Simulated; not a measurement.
# AlNH (quartet): trial inputs and their diagnosis at distance N2–H3 = 1.867 Å

2 inputs are run for AlNH (quartet) as typed; the log has to tell whether the result can be used and what must change.

Method: the settings change from run to run; program: unnamed code, Gaussian basis.

20 further runs of the same task are left out: 6 for a known fault of the program, 12 that didn't finish, 2 set aside as unsound or not needed.

**1. The system**

The geometry derives from a PBE0/def2-TZVP stationary point (not a proven minimum). One bond is set to the value named and the two fragments are kept rigid.

3 atoms, charge 0, spin multiplicity 4.

Atoms are counted from 1 here; the program's logs count them from 0.

Bond lengths: Al1–N2 1.909 Å.

**2. Try 1**

The input, in.yaml:

```yaml
crystal:
  periodic: [false, false, false]
  atoms:
    - {symbol: Al, position_ang: [0.000000, -0.013359, 0.697800]}
    - {symbol: N, position_ang: [0.000000, 0.139402, -1.205049]}
    - {symbol: H, position_ang: [0.000000, -1.579578, -1.933606]}
basis:
  gaussian: {orbitals: 6-31G}
magnetization: {spin_polarized: false, initial_magnetization: 3}
hamiltonian: {xc: pbe}
correlation: {method: sc_nevpt2, electrons: valence, active_space: {window: {electrons: 5, orbitals: 5}}}
accuracy: high
```

Run with:

```
> dft run in.yaml --threads 1 --pin off --events-out ev --progress --plain --max-ram 2393MiB
```

What it wrote:

```text
Error: invalid value for `correlation.active_space`: it starts from restricted Hartree–Fock orbitals; set hamiltonian.xc: hf without magnetization.spin_polarized
```

Run time: 0.03 s. Hardware: 1 thread of Arm Neoverse V2, shared host.

Diagnosis: The run was refused. An active space is asked on a functional's orbitals. To mend it, start from Hartree-Fock.

**3. Try 2**

The input, in.yaml:

```yaml
crystal:
  periodic: [false, false, false]
  atoms:
    - {symbol: Al, position_ang: [0.000000, -0.013359, 0.697800]}
    - {symbol: N, position_ang: [0.000000, 0.139402, -1.205049]}
    - {symbol: H, position_ang: [0.000000, -1.579578, -1.933606]}
basis:
  gaussian: {orbitals: 6-31G}
magnetization: {spin_polarized: false, initial_magnetization: 3}
correlation: {active_space: {window: {electrons: 5, orbitals: 5}, states: [{multiplicity: 4, weights: [1, 1, 1, 1, 1, 1, 1, 1, 1, 1, 1, 1, 1, 1, 1, 1, 1, 1, 1, 1, 1, 1, 1, 1, 1, 1, 1, 1, 1, 1]}]}}
scf: {lower_state_search: off}
```

Same command.

What it wrote:

```text
Functional definition: HF
  name "HF"
  cite "Fock, Z. Phys. 61, 126 (1930) doi:10.1007/BF01340294"
  parent pbe
  exchange = exact_x
  correlation = 0
these checks for a lower state are left out or cut short: stability, starts, cluster_reference, orbital_swaps, neighbouring_geometries, increment
517 factors; integrals over basis functions are off by at most 1.0e-7 eV
mean field evaluation 1: about -8070.9958 eV, gradient 1.6e1 eV
mean field evaluation 2: about -8071.0436 eV, gradient 1.6e1 eV
mean field evaluation 4: about -8072.9128 eV, gradient 3.6e0 eV
mean field evaluation 8: about -8074.0051 eV, gradient 1.2e0 eV
mean field evaluation 16: about -8074.1679 eV, gradient 4.3e-1 eV
mean field -8074.20100766 eV, -296.7214141416 hartree, gradient 1.6e-6 eV, S^2 3.750000; 0 other end points of the search recorded, 0 dependent functions left out
reference -8074.20100766 eV, -296.7214141416 hartree; 12, 9 occupied and 12, 15 virtual orbitals, 517 factors
Error: 30 states are sought, and the space of determinants holds 24 states of this symmetry and spin
```

Run time: 0.15 s. Hardware: 1 thread of Arm Neoverse V2, shared host.

What is wrong: The run stopped with an error. The list of states asked for (weights, spin or count) can't be met. To mend it, mend what the message names.

**4. How the runs ended**

```
try              level                ended                                                               cause    time
  1  NEVPT2(5,5)/6-31G              refused                 an active space is asked on a functional's orbitals  0.03 s
  2  CASSCF(5,5)/6-31G  stopped by an error  the list of states asked for (weights, spin or count) can't be met  0.15 s
```

1 refused, 1 stopped by an error.
